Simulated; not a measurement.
Data sheet: RbH (DFT)

RbH:
```yaml
crystal:
  lattice:
    - [0.00000, 2.96278, 2.96278]
    - [2.96278, 0.00000, 2.96278]
    - [2.96278, 2.96278, 0.00000]
  atoms:
    - { symbol: Rb, position: [0.50000, 0.50000, 0.50000] }
    - { symbol: H, position: [0.00000, 0.00000, 0.00000] }
```

Space group Fm-3m (No. 225), rock salt; conventional cell a = b = c = 5.9256 Å, α = β = γ = 90.00°.

Method: DFT-PBEsol with PAW potentials. Structure relaxed to zero pressure with the same functional. Other levels are named where they apply.

Cell and energy:

Volume per atom: 26.01 Å³
Density: 2.76 g/cm³
Formation energy from the elements (no fitted shifts): -0.18 eV/atom

Electronic structure:

Band gap: 2.69 eV (direct)
Valence-band maximum: at L
Conduction-band minimum: at L (4 equivalent valleys)
Electron effective mass: 0.31, 0.60, 0.60 mₑ (principal values)
Electron effective mass with spin–orbit coupling: 0.31, 0.60, 0.60 mₑ (principal values)
Weight of the conduction-edge state by species (Voronoi cells): Rb 52 %, H 48 %
Hole effective mass: 0.40, 1.7, 1.7 mₑ (principal values)
Hole effective mass with spin–orbit coupling: 0.40, 1.7, 1.7 mₑ (principal values)
Weight of the valence-edge state by species (Voronoi cells): H 88 %, Rb 12 %
HSE06 gap on the PBEsol cell: 3.90 eV
Gap with spin–orbit coupling: 2.69 eV

Mechanics:

- Bulk modulus (Birch–Murnaghan fit): 12.4 GPa
- Pressure derivative B′: 3.8
- Elastic constants (relaxed ions, GPa): C11 = 28.2, C12 = 4.6, C44 = 7.7
- Mechanical stability: stable (all eigenvalues of C positive)
- Hill bulk and shear moduli: 12.4 and 9.1 GPa
- Young's modulus: 22.0 GPa
- Poisson's ratio: 0.21
- Debye temperature from the elastic constants: 202 K

Dielectric response:

Electronic dielectric constant ε∞ (DFPT): 2.96
Born charges (a third of the trace): Rb +1.03, H -1.03 e

Charges:

- Bader charges = Rb +0.73, H -0.73 e

Measured values beside these (the calculation is for a static lattice, so differences also hold thermal and zero-point effects unless the basis says static lattice):

```tsv
quantity	measured	PBEsol	basis and source
ΔH_f (eV/atom)	-0.27	-0.18	room temperature; 298 K; as given in Amanda Wang, Ryan Kingsbury, Matthew McDermott et al., Scientific Reports (2021), doi:10.1038/s41598-021-94550-5
```

The workflow started from a Materials Project entry (that database holds measured and hypothetical structures alike); the Crystallography Open Database files this formula in space group No. 225, but the cells were not matched. Whether it is the stable phase at ambient conditions was not checked. The PBEsol relaxation kept the symmetry of its start; its stability against distortions is not shown here. The references are the lowest solids computed at this level, not always the standard phases (solids in place of the gases). Scalar-relativistic: spin–orbit coupling is off unless named, which matters more the heavier the elements.

Potentials: the later of the program's two PAW sets.
